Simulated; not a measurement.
# BH₄+ (triplet): PBE, r2SCAN, PBE0, B3LYP over a scan of the scale of all distances, cc-pVDZ, part 2 of 3

Gaussian basis; cc-pVDZ, all electrons in the functionals. Earlier steps stand in the parts before.

## Step 14: r2SCAN, 1.499

Input file in.yaml:

```yaml
crystal:
  periodic: [false, false, false]
  atoms:
    - {symbol: B, position_ang: [0.000000, 0.000000, 0.000000]}
    - {symbol: H, position_ang: [0.708240, 0.728956, 1.584899]}
    - {symbol: H, position_ang: [-0.728200, -0.705855, 1.586310]}
    - {symbol: H, position_ang: [-0.707397, 0.706631, -1.595351]}
    - {symbol: H, position_ang: [0.727358, -0.729733, -1.575857]}
basis:
  gaussian: {orbitals: cc-pVDZ}
total_charge: 1
magnetization: {spin_polarized: true, initial_magnetization: 2}
hamiltonian: {xc: {name: r2SCAN}}
output: {forces: true}
```

On the command line:

```
> dft run in.yaml --threads 1 --pin off --events-out ev --progress --plain --max-ram 2393MiB
```

Log:

```text
Functional definition: r2SCAN
  name "r2SCAN"
  cite "Furness, Kaplan, Ning, Perdew & Sun, J. Phys. Chem. Lett. 11, 8208 (2020) doi:10.1021/acs.jpclett.0c02405"
  cite "Furness, Kaplan, Ning, Perdew & Sun, J. Phys. Chem. Lett. 11, 9248 (2020) doi:10.1021/acs.jpclett.0c03077"
  parent r2scan
  parameter k0 = 0.174
  parameter k1 = 0.065
  parameter a1 = 4.9479
  exchange = r2scan_x(k0 = k0, k1 = k1, a1 = a1)
  correlation = r2scan_c
386 factors; their error is unknown
mean field evaluation 1: about -719.1882 eV, gradient 1.3e1 eV
mean field evaluation 2: about -716.6301 eV, gradient 1.9e1 eV
mean field evaluation 4: about -720.8750 eV, gradient 4.2e-1 eV
mean field evaluation 8: about -720.8586 eV, gradient 1.5e-1 eV
mean field evaluation 16: about -720.8588 eV, gradient 3.2e-5 eV
mean field -720.85883866 eV, -26.4910737050 hartree, gradient 3.7e-5 eV, S^2 2.034045; 1 other end points of the search recorded, 0 dependent functions left out
the calculation of the forces begins
reference -720.85884930 eV, -26.4910740960 hartree; 5, 3 occupied and 29, 31 virtual orbitals, 386 factors
Total energy: -720.85884930 eV, -26.4910740960 hartree
Atom 0 at     0.000000     0.000000     0.000000 Å, force     0.000000    -0.000000    -0.000002 eV/Å
Atom 1 at     0.708240     0.728956     1.584899 Å, force    -0.788179    -0.819837    -2.397685 eV/Å
Atom 2 at    -0.728200    -0.705855     1.586310 Å, force     0.818372     0.784892    -2.399263 eV/Å
Atom 3 at    -0.707397     0.706631    -1.595351 Å, force     0.787238    -0.785762     2.409376 eV/Å
Atom 4 at     0.727358    -0.729733    -1.575857 Å, force    -0.817431     0.820707     2.387573 eV/Å
Dipole moment:     0.000000    -0.000000    -0.000001 e Å
```

Wall time 1.3 s (1 thread of Arm Neoverse V2, shared host).

From the report: ⟨S²⟩ of the determinant 2.034 (pure triplet: 2.00).

From 1.000: +5.555 eV.

## Step 15: r2SCAN, 1.739

Input file in.yaml:

```yaml
crystal:
  periodic: [false, false, false]
  atoms:
    - {symbol: B, position_ang: [0.000000, 0.000000, 0.000000]}
    - {symbol: H, position_ang: [0.821634, 0.845667, 1.838652]}
    - {symbol: H, position_ang: [-0.844790, -0.818867, 1.840289]}
    - {symbol: H, position_ang: [-0.820656, 0.819768, -1.850778]}
    - {symbol: H, position_ang: [0.843813, -0.846568, -1.828163]}
basis:
  gaussian: {orbitals: cc-pVDZ}
total_charge: 1
magnetization: {spin_polarized: true, initial_magnetization: 2}
hamiltonian: {xc: {name: r2SCAN}}
output: {forces: true}
```

Launched as before.

Log:

```text
Functional definition: r2SCAN
  name "r2SCAN"
  cite "Furness, Kaplan, Ning, Perdew & Sun, J. Phys. Chem. Lett. 11, 8208 (2020) doi:10.1021/acs.jpclett.0c02405"
  cite "Furness, Kaplan, Ning, Perdew & Sun, J. Phys. Chem. Lett. 11, 9248 (2020) doi:10.1021/acs.jpclett.0c03077"
  parent r2scan
  parameter k0 = 0.174
  parameter k1 = 0.065
  parameter a1 = 4.9479
  exchange = r2scan_x(k0 = k0, k1 = k1, a1 = a1)
  correlation = r2scan_c
386 factors; their error is unknown
mean field evaluation 1: about -715.9949 eV, gradient 1.3e1 eV
mean field evaluation 2: about -710.5570 eV, gradient 2.3e1 eV
mean field evaluation 4: about -718.1402 eV, gradient 8.4e-1 eV
mean field evaluation 8: about -718.1642 eV, gradient 4.6e-2 eV
mean field evaluation 16: about -718.1643 eV, gradient 1.7e-5 eV
mean field evaluation 32: about -716.9596 eV, gradient 1.5e-3 eV
mean field evaluation 64: about -718.5881 eV, gradient 7.7e-6 eV
mean field -718.58808713 eV, -26.4076251254 hartree, gradient 9.9e-6 eV, S^2 2.718709; 5 other end points of the search recorded, 0 dependent functions left out
the calculation of the forces begins
reference -718.58809917 eV, -26.4076255681 hartree; 5, 3 occupied and 29, 31 virtual orbitals, 386 factors
WARN: the results are in doubt because the forces break the atoms' symmetry
Total energy: -718.58809917 eV, -26.4076255681 hartree
Atom 0 at     0.000000     0.000000     0.000000 Å, force     0.817922     0.811950    -0.372480 eV/Å
Atom 1 at     0.821634     0.845667     1.838652 Å, force    -0.701365    -0.716970    -1.207711 eV/Å
Atom 2 at    -0.844790    -0.818867     1.840289 Å, force     0.144260     0.137289    -0.501744 eV/Å
Atom 3 at    -0.820656     0.819768    -1.850778 Å, force     0.122178    -0.369003     1.044399 eV/Å
Atom 4 at     0.843813    -0.846568    -1.828163 Å, force    -0.382994     0.136735     1.037535 eV/Å
Dipole moment:     0.023608     0.024211     0.046345 e Å
In doubt: the forces break the atoms' symmetry
```

It took 3.6 s on 1 thread of Arm Neoverse V2, shared host.

From the report: ⟨S²⟩ of the determinant 2.719 (pure triplet: 2.00). The determinant is far from a pure spin state, so its energy mixes those of several spin states (harmless only where they are near-degenerate, as at dissociation). The program marks this result as in doubt; its last lines say why.

From 1.000: +7.826 eV.

## Step 16: r2SCAN, 2.030

Input file in.yaml:

```yaml
crystal:
  periodic: [false, false, false]
  atoms:
    - {symbol: B, position_ang: [0.000000, 0.000000, 0.000000]}
    - {symbol: H, position_ang: [0.959124, 0.987179, 2.146327]}
    - {symbol: H, position_ang: [-0.986155, -0.955894, 2.148238]}
    - {symbol: H, position_ang: [-0.957983, 0.956946, -2.160483]}
    - {symbol: H, position_ang: [0.985014, -0.988231, -2.134083]}
basis:
  gaussian: {orbitals: cc-pVDZ}
total_charge: 1
magnetization: {spin_polarized: true, initial_magnetization: 2}
hamiltonian: {xc: {name: r2SCAN}}
```

Launched as before.

Log (excerpt; [...] marks lines left out):

```text
Functional definition: r2SCAN
  name "r2SCAN"
  cite "Furness, Kaplan, Ning, Perdew & Sun, J. Phys. Chem. Lett. 11, 8208 (2020) doi:10.1021/acs.jpclett.0c02405"
  cite "Furness, Kaplan, Ning, Perdew & Sun, J. Phys. Chem. Lett. 11, 9248 (2020) doi:10.1021/acs.jpclett.0c03077"
  parent r2scan
[...]
386 factors; their error is unknown
[...]
mean field -717.50843698 eV, -26.3679487145 hartree, gradient 1.8e-5 eV, S^2 2.939010; 7 other end points of the search recorded, 0 dependent functions left out
reference -717.50845057 eV, -26.3679492137 hartree; 5, 3 occupied and 29, 31 virtual orbitals, 386 factors
Total energy: -717.50845057 eV, -26.3679492137 hartree
```

It took 4.7 s on 1 thread of Arm Neoverse V2, shared host.

From the report: ⟨S²⟩ of the determinant 2.939 (pure triplet: 2.00). The determinant is far from a pure spin state, so its energy mixes those of several spin states (harmless only where they are near-degenerate, as at dissociation).

From 1.000: +8.906 eV.

## Step 17: r2SCAN, 2.434

Input file in.yaml:

```yaml
crystal:
  periodic: [false, false, false]
  atoms:
    - {symbol: B, position_ang: [0.000000, 0.000000, 0.000000]}
    - {symbol: H, position_ang: [1.150004, 1.183642, 2.573478]}
    - {symbol: H, position_ang: [-1.182414, -1.146131, 2.575769]}
    - {symbol: H, position_ang: [-1.148636, 1.147392, -2.590451]}
    - {symbol: H, position_ang: [1.181047, -1.184903, -2.558797]}
basis:
  gaussian: {orbitals: cc-pVDZ}
total_charge: 1
magnetization: {spin_polarized: true, initial_magnetization: 2}
hamiltonian: {xc: {name: r2SCAN}}
```

Launched as before.

Log (excerpt; [...] marks lines left out):

```text
Functional definition: r2SCAN
  name "r2SCAN"
  cite "Furness, Kaplan, Ning, Perdew & Sun, J. Phys. Chem. Lett. 11, 8208 (2020) doi:10.1021/acs.jpclett.0c02405"
  cite "Furness, Kaplan, Ning, Perdew & Sun, J. Phys. Chem. Lett. 11, 9248 (2020) doi:10.1021/acs.jpclett.0c03077"
  parent r2scan
[...]
386 factors; their error is unknown
[...]
mean field -716.79946852 eV, -26.3418946041 hartree, gradient 4.1e-5 eV, S^2 2.982485; 17 other end points of the search recorded, 0 dependent functions left out
reference -716.79948452 eV, -26.3418951920 hartree; 5, 3 occupied and 29, 31 virtual orbitals, 386 factors
Total energy: -716.79948452 eV, -26.3418951920 hartree
```

Run time: 7 s. Hardware: 1 thread of Arm Neoverse V2, shared host.

From the report: ⟨S²⟩ of the determinant 2.982 (pure triplet: 2.00). The determinant is far from a pure spin state, so its energy mixes those of several spin states (harmless only where they are near-degenerate, as at dissociation).

From 1.000: +9.615 eV.

## Step 18: PBE0, 0.872

Input file in.yaml:

```yaml
crystal:
  periodic: [false, false, false]
  atoms:
    - {symbol: B, position_ang: [0.000000, 0.000000, 0.000000]}
    - {symbol: H, position_ang: [0.411998, 0.424049, 0.921969]}
    - {symbol: H, position_ang: [-0.423609, -0.410611, 0.922790]}
    - {symbol: H, position_ang: [-0.411508, 0.411062, -0.928050]}
    - {symbol: H, position_ang: [0.423119, -0.424501, -0.916709]}
basis:
  gaussian: {orbitals: cc-pVDZ}
total_charge: 1
magnetization: {spin_polarized: true, initial_magnetization: 2}
hamiltonian: {xc: {name: PBE0}}
output: {orbitals: {seedname: orbitals}}
```

The command is unchanged.

Log (excerpt; [...] marks lines left out):

```text
Functional definition: PBE0
  name "PBE0"
  cite "Adamo & Barone, J. Chem. Phys. 110, 6158 (1999) doi:10.1063/1.478522"
  cite "Perdew, Burke & Ernzerhof, Phys. Rev. Lett. 77, 3865 (1996) doi:10.1103/PhysRevLett.77.3865"
  parent pbe
[...]
386 factors; their error is unknown
[...]
mean field -724.38376107 eV, -26.6206122142 hartree, gradient 1.1e-5 eV, S^2 2.004365; 0 other end points of the search recorded, 0 dependent functions left out
reference -724.38378187 eV, -26.6206129789 hartree; 5, 3 occupied and 29, 31 virtual orbitals, 386 factors
Total energy: -724.38378187 eV, -26.6206129789 hartree
```

Wall time 0.39 s (1 thread of Arm Neoverse V2, shared host).

From the report: ⟨S²⟩ of the determinant 2.004 (pure triplet: 2.00).

## Step 19: PBE0, 1.000

Input file in.yaml:

```yaml
crystal:
  periodic: [false, false, false]
  atoms:
    - {symbol: B, position_ang: [0.000000, 0.000000, 0.000000]}
    - {symbol: H, position_ang: [0.472475, 0.486295, 1.057304]}
    - {symbol: H, position_ang: [-0.485791, -0.470884, 1.058245]}
    - {symbol: H, position_ang: [-0.471913, 0.471402, -1.064277]}
    - {symbol: H, position_ang: [0.485229, -0.486813, -1.051272]}
basis:
  gaussian: {orbitals: cc-pVDZ}
total_charge: 1
magnetization: {spin_polarized: true, initial_magnetization: 2}
hamiltonian: {xc: {name: PBE0}}
output: {orbitals: {seedname: orbitals}}
```

The command is unchanged.

Log (excerpt; [...] marks lines left out):

```text
Functional definition: PBE0
  name "PBE0"
  cite "Adamo & Barone, J. Chem. Phys. 110, 6158 (1999) doi:10.1063/1.478522"
  cite "Perdew, Burke & Ernzerhof, Phys. Rev. Lett. 77, 3865 (1996) doi:10.1103/PhysRevLett.77.3865"
  parent pbe
[...]
386 factors; their error is unknown
[...]
mean field -725.79450927 eV, -26.6724562545 hartree, gradient 2.9e-5 eV, S^2 2.004277; 0 other end points of the search recorded, 0 dependent functions left out
reference -725.79453058 eV, -26.6724570378 hartree; 5, 3 occupied and 29, 31 virtual orbitals, 386 factors
Total energy: -725.79453058 eV, -26.6724570378 hartree
```

It took 0.39 s on 1 thread of Arm Neoverse V2, shared host.

From the report: ⟨S²⟩ of the determinant 2.004 (pure triplet: 2.00).

## Step 20: PBE0, 1.140

Input file in.yaml:

```yaml
crystal:
  periodic: [false, false, false]
  atoms:
    - {symbol: B, position_ang: [0.000000, 0.000000, 0.000000]}
    - {symbol: H, position_ang: [0.538621, 0.554376, 1.205327]}
    - {symbol: H, position_ang: [-0.553801, -0.536808, 1.206400]}
    - {symbol: H, position_ang: [-0.537981, 0.537398, -1.213276]}
    - {symbol: H, position_ang: [0.553161, -0.554967, -1.198450]}
basis:
  gaussian: {orbitals: cc-pVDZ}
total_charge: 1
magnetization: {spin_polarized: true, initial_magnetization: 2}
hamiltonian: {xc: {name: PBE0}}
output: {forces: true, orbitals: {seedname: orbitals}}
```

Same command.

Log:

```text
Functional definition: PBE0
  name "PBE0"
  cite "Adamo & Barone, J. Chem. Phys. 110, 6158 (1999) doi:10.1063/1.478522"
  cite "Perdew, Burke & Ernzerhof, Phys. Rev. Lett. 77, 3865 (1996) doi:10.1103/PhysRevLett.77.3865"
  parent pbe
  parameter a = 0.25
  parameter kappa = 0.804
  parameter beta = 0.06672455060314922
  exchange = (1 - a)*pbe_x(kappa = kappa, mu = beta*pi^2/3) + a*exact_x
  correlation = pbe_c(beta = beta)
305 factors; integrals over basis functions are off by at most 1.1e-3 eV
mean field evaluation 1: about -723.9326 eV, gradient 1.2e1 eV
mean field evaluation 2: about -724.4607 eV, gradient 8.6e0 eV
mean field evaluation 4: about -725.0375 eV, gradient 5.3e-2 eV
mean field evaluation 8: about -725.0362 eV, gradient 2.7e-4 eV
mean field -725.03618339 eV, -26.6445882922 hartree, gradient 2.1e-5 eV, S^2 2.004392; 0 other end points of the search recorded, 0 dependent functions left out
the calculation of the forces begins
reference -725.03620523 eV, -26.6445890949 hartree; 5, 3 occupied and 29, 31 virtual orbitals, 305 factors
Total energy: -725.03620523 eV, -26.6445890949 hartree
Atom 0 at     0.000000     0.000000     0.000000 Å, force    -0.000000     0.000000     0.000005 eV/Å
Atom 1 at     0.538621     0.554376     1.205327 Å, force    -0.684597    -0.707958    -1.777779 eV/Å
Atom 2 at    -0.553801    -0.536808     1.206400 Å, force     0.706985     0.682047    -1.779146 eV/Å
Atom 3 at    -0.537981     0.537398    -1.213276 Å, force     0.683781    -0.682799     1.787903 eV/Å
Atom 4 at     0.553161    -0.554967    -1.198450 Å, force    -0.706169     0.708710     1.769017 eV/Å
Dipole moment:     0.000000    -0.000000    -0.000000 e Å
```

Run time: 0.48 s. Hardware: 1 thread of Arm Neoverse V2, shared host.

From the report: ⟨S²⟩ of the determinant 2.004 (pure triplet: 2.00).

From 1.000: +0.758 eV.

## Step 21: PBE0, 1.276

Input file in.yaml:

```yaml
crystal:
  periodic: [false, false, false]
  atoms:
    - {symbol: B, position_ang: [0.000000, 0.000000, 0.000000]}
    - {symbol: H, position_ang: [0.602878, 0.620513, 1.349120]}
    - {symbol: H, position_ang: [-0.619869, -0.600848, 1.350321]}
    - {symbol: H, position_ang: [-0.602161, 0.601509, -1.358018]}
    - {symbol: H, position_ang: [0.619152, -0.621174, -1.341423]}
basis:
  gaussian: {orbitals: cc-pVDZ}
total_charge: 1
magnetization: {spin_polarized: true, initial_magnetization: 2}
hamiltonian: {xc: {name: PBE0}}
output: {forces: true, orbitals: {seedname: orbitals}}
```

Same command.

Log:

```text
Functional definition: PBE0
  name "PBE0"
  cite "Adamo & Barone, J. Chem. Phys. 110, 6158 (1999) doi:10.1063/1.478522"
  cite "Perdew, Burke & Ernzerhof, Phys. Rev. Lett. 77, 3865 (1996) doi:10.1103/PhysRevLett.77.3865"
  parent pbe
  parameter a = 0.25
  parameter kappa = 0.804
  parameter beta = 0.06672455060314922
  exchange = (1 - a)*pbe_x(kappa = kappa, mu = beta*pi^2/3) + a*exact_x
  correlation = pbe_c(beta = beta)
313 factors; integrals over basis functions are off by at most 6.5e-4 eV
mean field evaluation 1: about -722.2695 eV, gradient 1.1e1 eV
mean field evaluation 2: about -722.4593 eV, gradient 9.9e0 eV
mean field evaluation 4: about -723.3286 eV, gradient 1.2e-1 eV
mean field evaluation 8: about -723.3272 eV, gradient 5.8e-3 eV
mean field -723.32718992 eV, -26.5817839409 hartree, gradient 8.3e-5 eV, S^2 2.006405; 0 other end points of the search recorded, 0 dependent functions left out
the calculation of the forces begins
reference -723.32721233 eV, -26.5817847643 hartree; 5, 3 occupied and 29, 31 virtual orbitals, 313 factors
Total energy: -723.32721233 eV, -26.5817847643 hartree
Atom 0 at     0.000000     0.000000     0.000000 Å, force    -0.000000     0.000000     0.000001 eV/Å
Atom 1 at     0.602878     0.620513     1.349120 Å, force    -0.929037    -0.961788    -2.489780 eV/Å
Atom 2 at    -0.619869    -0.600848     1.350321 Å, force     0.960392     0.925499    -2.491636 eV/Å
Atom 3 at    -0.602161     0.601509    -1.358018 Å, force     0.927927    -0.926518     2.503528 eV/Å
Atom 4 at     0.619152    -0.621174    -1.341423 Å, force    -0.959281     0.962807     2.477886 eV/Å
Dipole moment:     0.000000    -0.000000    -0.000003 e Å
```

It took 0.48 s on 1 thread of Arm Neoverse V2, shared host.

From the report: ⟨S²⟩ of the determinant 2.006 (pure triplet: 2.00).

From 1.000: +2.467 eV.

## Step 22: PBE0, 1.499

Input file in.yaml:

```yaml
crystal:
  periodic: [false, false, false]
  atoms:
    - {symbol: B, position_ang: [0.000000, 0.000000, 0.000000]}
    - {symbol: H, position_ang: [0.708240, 0.728956, 1.584899]}
    - {symbol: H, position_ang: [-0.728200, -0.705855, 1.586310]}
    - {symbol: H, position_ang: [-0.707397, 0.706631, -1.595351]}
    - {symbol: H, position_ang: [0.727358, -0.729733, -1.575857]}
basis:
  gaussian: {orbitals: cc-pVDZ}
total_charge: 1
magnetization: {spin_polarized: true, initial_magnetization: 2}
hamiltonian: {xc: {name: PBE0}}
output: {forces: true, orbitals: {seedname: orbitals}}
```

The command is unchanged.

Log:

```text
Functional definition: PBE0
  name "PBE0"
  cite "Adamo & Barone, J. Chem. Phys. 110, 6158 (1999) doi:10.1063/1.478522"
  cite "Perdew, Burke & Ernzerhof, Phys. Rev. Lett. 77, 3865 (1996) doi:10.1103/PhysRevLett.77.3865"
  parent pbe
  parameter a = 0.25
  parameter kappa = 0.804
  parameter beta = 0.06672455060314922
  exchange = (1 - a)*pbe_x(kappa = kappa, mu = beta*pi^2/3) + a*exact_x
  correlation = pbe_c(beta = beta)
319 factors; integrals over basis functions are off by at most 1.0e-3 eV
mean field evaluation 1: about -718.9819 eV, gradient 1.1e1 eV
mean field evaluation 2: about -718.4779 eV, gradient 1.2e1 eV
mean field evaluation 4: about -720.0986 eV, gradient 3.6e-1 eV
mean field evaluation 8: about -720.1035 eV, gradient 5.7e-3 eV
mean field evaluation 16: about -719.0295 eV, gradient 4.5e0 eV
mean field -720.10351166 eV, -26.4633159499 hartree, gradient 5.7e-5 eV, S^2 2.029882; 1 other end points of the search recorded, 0 dependent functions left out
the calculation of the forces begins
reference -720.10353463 eV, -26.4633167939 hartree; 5, 3 occupied and 29, 31 virtual orbitals, 319 factors
Total energy: -720.10353463 eV, -26.4633167939 hartree
Atom 0 at     0.000000     0.000000     0.000000 Å, force     0.000000    -0.000000    -0.000000 eV/Å
Atom 1 at     0.708240     0.728956     1.584899 Å, force    -0.835725    -0.868611    -2.492096 eV/Å
Atom 2 at    -0.728200    -0.705855     1.586310 Å, force     0.867108     0.832291    -2.493769 eV/Å
Atom 3 at    -0.707397     0.706631    -1.595351 Å, force     0.834729    -0.833214     2.504487 eV/Å
Atom 4 at     0.727358    -0.729733    -1.575857 Å, force    -0.866111     0.869535     2.481378 eV/Å
Dipole moment:    -0.000000     0.000000     0.000003 e Å
```

It took 0.54 s on 1 thread of Arm Neoverse V2, shared host.

From the report: ⟨S²⟩ of the determinant 2.030 (pure triplet: 2.00).

From 1.000: +5.691 eV.

## Step 23: PBE0, 1.739

Input file in.yaml:

```yaml
crystal:
  periodic: [false, false, false]
  atoms:
    - {symbol: B, position_ang: [0.000000, 0.000000, 0.000000]}
    - {symbol: H, position_ang: [0.821634, 0.845667, 1.838652]}
    - {symbol: H, position_ang: [-0.844790, -0.818867, 1.840289]}
    - {symbol: H, position_ang: [-0.820656, 0.819768, -1.850778]}
    - {symbol: H, position_ang: [0.843813, -0.846568, -1.828163]}
basis:
  gaussian: {orbitals: cc-pVDZ}
total_charge: 1
magnetization: {spin_polarized: true, initial_magnetization: 2}
hamiltonian: {xc: {name: PBE0}}
output: {forces: true, orbitals: {seedname: orbitals}}
```

Same command.

Log (excerpt; [...] marks lines left out):

```text
Functional definition: PBE0
  name "PBE0"
  cite "Adamo & Barone, J. Chem. Phys. 110, 6158 (1999) doi:10.1063/1.478522"
  cite "Perdew, Burke & Ernzerhof, Phys. Rev. Lett. 77, 3865 (1996) doi:10.1103/PhysRevLett.77.3865"
  parent pbe
[...]
311 factors; integrals over basis functions are off by at most 9.0e-4 eV
[...]
mean field -717.70798414 eV, -26.3752819373 hartree, gradient 2.5e-6 eV, S^2 2.778405; 7 other end points of the search recorded, 0 dependent functions left out
[...]
WARN: the results are in doubt because the forces break the atoms' symmetry
[...]
Atom 1 at     0.821634     0.845667     1.838652 Å, force    -0.033295    -0.037564    -0.317352 eV/Å
Atom 2 at    -0.844790    -0.818867     1.840289 Å, force     0.653191     0.636543    -1.172738 eV/Å
Atom 3 at    -0.820656     0.819768    -1.850778 Å, force     0.286763    -0.062811     0.926890 eV/Å
Atom 4 at     0.843813    -0.846568    -1.828163 Å, force    -0.075036     0.299394     0.921975 eV/Å
Dipole moment:    -0.023470    -0.023008     0.032117 e Å
In doubt: the forces break the atoms' symmetry
```

Wall time 1.7 s (1 thread of Arm Neoverse V2, shared host).

From the report: ⟨S²⟩ of the determinant 2.778 (pure triplet: 2.00). The determinant is far from a pure spin state, so its energy mixes those of several spin states (harmless only where they are near-degenerate, as at dissociation). The program marks this result as in doubt; its last lines say why.

From 1.000: +8.087 eV.

## Step 24: PBE0, 2.030

Input file in.yaml:

```yaml
crystal:
  periodic: [false, false, false]
  atoms:
    - {symbol: B, position_ang: [0.000000, 0.000000, 0.000000]}
    - {symbol: H, position_ang: [0.959124, 0.987179, 2.146327]}
    - {symbol: H, position_ang: [-0.986155, -0.955894, 2.148238]}
    - {symbol: H, position_ang: [-0.957983, 0.956946, -2.160483]}
    - {symbol: H, position_ang: [0.985014, -0.988231, -2.134083]}
basis:
  gaussian: {orbitals: cc-pVDZ}
total_charge: 1
magnetization: {spin_polarized: true, initial_magnetization: 2}
hamiltonian: {xc: {name: PBE0}}
output: {orbitals: {seedname: orbitals}}
```

The command is unchanged.

Log (excerpt; [...] marks lines left out):

```text
Functional definition: PBE0
  name "PBE0"
  cite "Adamo & Barone, J. Chem. Phys. 110, 6158 (1999) doi:10.1063/1.478522"
  cite "Perdew, Burke & Ernzerhof, Phys. Rev. Lett. 77, 3865 (1996) doi:10.1103/PhysRevLett.77.3865"
  parent pbe
[...]
386 factors; their error is unknown
[...]
mean field -716.86231801 eV, -26.3442042803 hartree, gradient 1.7e-6 eV, S^2 2.959093; 9 other end points of the search recorded, 0 dependent functions left out
reference -716.86234851 eV, -26.3442054010 hartree; 5, 3 occupied and 29, 31 virtual orbitals, 386 factors
Total energy: -716.86234851 eV, -26.3442054010 hartree
```

Wall time 2.5 s (1 thread of Arm Neoverse V2, shared host).

From the report: ⟨S²⟩ of the determinant 2.959 (pure triplet: 2.00). The determinant is far from a pure spin state, so its energy mixes those of several spin states (harmless only where they are near-degenerate, as at dissociation).

From 1.000: +8.932 eV.

[end of part 2 of 3]
